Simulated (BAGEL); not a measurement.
**HF/6-31G(d) (density fitting with qzvpp-jkfit, spherical functions) run of C4H4O (furan)**

Aim: the vertical ionisation energy of C4H4O (furan) at HF/6-31G* (density fitting with qzvpp-jkfit, spherical functions), from 2 runs. 

The results are computed with BAGEL 1.2.2.

2 further runs of the same task are left out: 2 set aside as unsound or not needed.

**Experimental background.**

From NIST CCCBDB, for the gas: dipole moment 0.66 D.

The runs below are set against these values where they give the same quantity.

### 1 The system as given

C4H4O has 9 atoms, charge 0, and is taken as a singlet. SMILES: `c1ccoc1`. Geometry: relaxed at PBE0-D4/def2-TZVP.

Bond lengths: C1–C2 1.427 Å, C2–C3 1.353 Å, C3–O4 1.351 Å, C1–C5 1.353 Å, O4–C5 1.351 Å, C1–H6 1.078 Å, C2–H7 1.078 Å, C3–H8 1.077 Å, C5–H9 1.077 Å. Some angles: C1–C2–C3 106.0°, C2–C1–C5 106.0°, C2–C3–O4 110.5°, C3–O4–C5 107.0°, C1–C5–O4 110.5°, C1–C2–H7 127.6°, C3–C2–H7 126.5°, C2–C1–H6 127.6°, C5–C1–H6 126.5°, C2–C3–H8 133.4°.

### 2 The energy at HF/6-31G(d) (density fitting with qzvpp-jkfit, spherical functions)

calc.json

```json
{ "bagel": [

{
  "title": "molecule",
  "basis": "6-31gs.json",
  "df_basis": "qzvpp-jkfit",
  "angstrom": true,
  "geometry": [
    { "atom": "C", "xyz": [       0.281100,       0.977400,      -0.084000 ] },
    { "atom": "C", "xyz": [       0.817600,      -0.248800,      -0.579600 ] },
    { "atom": "C", "xyz": [      -0.000500,      -1.224800,      -0.122600 ] },
    { "atom": "O", "xyz": [      -1.001000,      -0.697400,       0.616400 ] },
    { "atom": "C", "xyz": [      -0.817300,       0.641100,       0.630900 ] },
    { "atom": "H", "xyz": [       0.663600,       1.973100,      -0.240900 ] },
    { "atom": "H", "xyz": [       1.694300,      -0.382300,      -1.192800 ] },
    { "atom": "H", "xyz": [      -0.006600,      -2.296600,      -0.230700 ] },
    { "atom": "H", "xyz": [      -1.542600,       1.212000,       1.186300 ] }
  ]
},

{
  "title": "hf"
},

{
  "title": "print",
  "file": "orbitals.molden",
  "orbitals": true
}

]}
```

The basis set 6-31G* is read from a file made from the Basis Set Exchange's data (not shown).

The run is started by

```bash
$ BAGEL_NUM_THREADS=1 BAGEL calc.json > calc.out
```

The log of the run:

```text
* using 1 threads per process

  ===============================================================
  ===============================================================

  *** Geometry ***

  { "atom" : "C", "xyz" : [      0.531202,      1.847018,     -0.158737 ] },
  { "atom" : "C", "xyz" : [      1.545040,     -0.470164,     -1.095285 ] },
  { "atom" : "C", "xyz" : [     -0.000945,     -2.314537,     -0.231680 ] },
  { "atom" : "O", "xyz" : [     -1.891616,     -1.317895,      1.164827 ] },
  { "atom" : "C", "xyz" : [     -1.544473,      1.211503,      1.192228 ] },
  { "atom" : "H", "xyz" : [      1.254022,      3.728619,     -0.455235 ] },
  { "atom" : "H", "xyz" : [      3.201763,     -0.722442,     -2.254065 ] },
  { "atom" : "H", "xyz" : [     -0.012472,     -4.339945,     -0.435960 ] },
  { "atom" : "H", "xyz" : [     -2.915092,      2.290348,      2.241782 ] },

  Number of auxiliary basis functions:      449

  Since a DF basis is specified, we compute 2- and 3-index integrals:
    o Being stored without compression. Storage requirement is 0.022 GB

  Number of basis functions:       78
  Number of electrons      :       36

    * METHOD: MOLECULE                             0.17

  *** RHF ***

  === Nuclear Repulsion ===
   161.7916438937

      * DIIS with orbital gradients will be used.

  === RHF iteration (6-31gs.json) ===
      0       -228.49549970          0.01630815           0.05
      1       -228.60022132          0.00773130           0.04
      2       -228.62089300          0.00228231           0.04
      3       -228.62310218          0.00063346           0.04
      4       -228.62326250          0.00013469           0.04
      5       -228.62327204          0.00003970           0.04
      6       -228.62327313          0.00001975           0.04
      7       -228.62327355          0.00000527           0.04
      8       -228.62327360          0.00000148           0.04
      9       -228.62327360          0.00000055           0.04
     10       -228.62327360          0.00000024           0.04
     11       -228.62327360          0.00000007           0.04
     12       -228.62327360          0.00000002           0.04
     13       -228.62327360          0.00000001           0.04
    * SCF iteration converged.

    * Permanent dipole moment:
           (   -0.229863,    -0.157483,     0.140647) a.u.

    * METHOD: HF                                   0.73

    * METHOD: PRINT                                0.01

  ===============================================================
```

Run time: 1.1 s. Hardware: 1 thread of Arm Neoverse V2, shared host.

### 3 The doublet cation, same level

input.json

```json
{ "bagel": [

{
  "title": "molecule",
  "basis": "6-31gs.json",
  "df_basis": "qzvpp-jkfit",
  "angstrom": "true",
  "geometry": [
    { "atom": "C", "xyz": [    0.281100,    0.977400,   -0.084000 ] },
    { "atom": "C", "xyz": [    0.817600,   -0.248800,   -0.579600 ] },
    { "atom": "C", "xyz": [   -0.000500,   -1.224800,   -0.122600 ] },
    { "atom": "O", "xyz": [   -1.001000,   -0.697400,    0.616400 ] },
    { "atom": "C", "xyz": [   -0.817300,    0.641100,    0.630900 ] },
    { "atom": "H", "xyz": [    0.663600,    1.973100,   -0.240900 ] },
    { "atom": "H", "xyz": [    1.694300,   -0.382300,   -1.192800 ] },
    { "atom": "H", "xyz": [   -0.006600,   -2.296600,   -0.230700 ] },
    { "atom": "H", "xyz": [   -1.542600,    1.212000,    1.186300 ] }
  ]
},
{ "title": "uhf", "charge": 1, "nopen": 1 },
{ "title": "print", "file": "orbitals.molden", "orbitals": "true" }

]}
```

The basis set 6-31G* is read from a file made from the Basis Set Exchange's data (not shown).

The run is started by

```bash
$ BAGEL_NUM_THREADS=1 BAGEL input.json > input.out
```

The log of the run:

```text
* using 1 threads per process

  ===============================================================
  ===============================================================

  *** Geometry ***

  { "atom" : "C", "xyz" : [      0.531202,      1.847018,     -0.158737 ] },
  { "atom" : "C", "xyz" : [      1.545040,     -0.470164,     -1.095285 ] },
  { "atom" : "C", "xyz" : [     -0.000945,     -2.314537,     -0.231680 ] },
  { "atom" : "O", "xyz" : [     -1.891616,     -1.317895,      1.164827 ] },
  { "atom" : "C", "xyz" : [     -1.544473,      1.211503,      1.192228 ] },
  { "atom" : "H", "xyz" : [      1.254022,      3.728619,     -0.455235 ] },
  { "atom" : "H", "xyz" : [      3.201763,     -0.722442,     -2.254065 ] },
  { "atom" : "H", "xyz" : [     -0.012472,     -4.339945,     -0.435960 ] },
  { "atom" : "H", "xyz" : [     -2.915092,      2.290348,      2.241782 ] },

  Number of auxiliary basis functions:      449

  Since a DF basis is specified, we compute 2- and 3-index integrals:
    o Being stored without compression. Storage requirement is 0.022 GB

  Number of basis functions:       78
  Number of electrons      :       36

    * METHOD: MOLECULE                             0.17

  *** Open-shell HF ***

  === Nuclear Repulsion ===
   161.7916438937

      * DIIS with orbital gradients will be used.

  === UHF iteration (6-31gs.json) ===
      0       -228.21674446          0.03165813           0.09
      1       -228.32231827          0.01593061           0.09
      2       -228.33912346          0.00971533           0.09
      3       -228.34862493          0.00124371           0.09
      4       -228.34945376          0.00059327           0.09
      5       -228.34965300          0.00024779           0.09
      6       -228.34987482          0.00009408           0.09
      7       -228.34989979          0.00002685           0.09
      8       -228.34990143          0.00001013           0.09
      9       -228.34990185          0.00000463           0.08
     10       -228.34990207          0.00000265           0.09
     11       -228.34990213          0.00000129           0.09
     12       -228.34990215          0.00000074           0.09
     13       -228.34990215          0.00000024           0.09
     14       -228.34990215          0.00000018           0.09
     15       -228.34990215          0.00000014           0.09
     16       -228.34990215          0.00000012           0.09
     17       -228.34990215          0.00000009           0.09
     18       -228.34990215          0.00000005           0.09
     19       -228.34990215          0.00000003           0.09
     20       -228.34990215          0.00000001           0.09
     21       -228.34990215          0.00000001           0.09
     22       -228.34990215          0.00000001           0.09
    * SCF iteration converged.

    * S^2 (UHF) is 0.8054

    * Permanent dipole moment:
           (   -0.440764,    -0.301301,     0.269754) a.u.

    * METHOD: UHF                                  2.13

    * METHOD: PRINT                                0.01

  ===============================================================
```

It took 2.5 s on 1 thread of Arm Neoverse V2, shared host.

### 4 What came out

At HF/6-31G* (density fitting with qzvpp-jkfit, spherical functions):

| quantity | value |
| --- | --- |
| singlet C4H4O: total energy | -228.62327 Eh |
| singlet C4H4O: dipole moment | 0.79 D |
| singlet C4H4O: HOMO energy | -8.55 eV |
| singlet C4H4O: LUMO energy | 4.73 eV |
| singlet C4H4O: HOMO–LUMO gap | 13.29 eV |
| doublet cation: total energy | -228.34990 Eh |
| doublet cation: ⟨S²⟩ | 0.805 |
| vertical ionisation energy (to the doublet cation) | 7.439 eV |

**Reading.** The vertical ionisation energy comes to 7.44 eV (172 kcal/mol). −ε(HOMO) before ionisation, 8.55 eV, is 1.11 eV above this ionisation energy. At HF/6-31G*: The measured dipole moment is 0.66 D (NIST CCCBDB); the computed value is 0.13 D (20 %) too high.
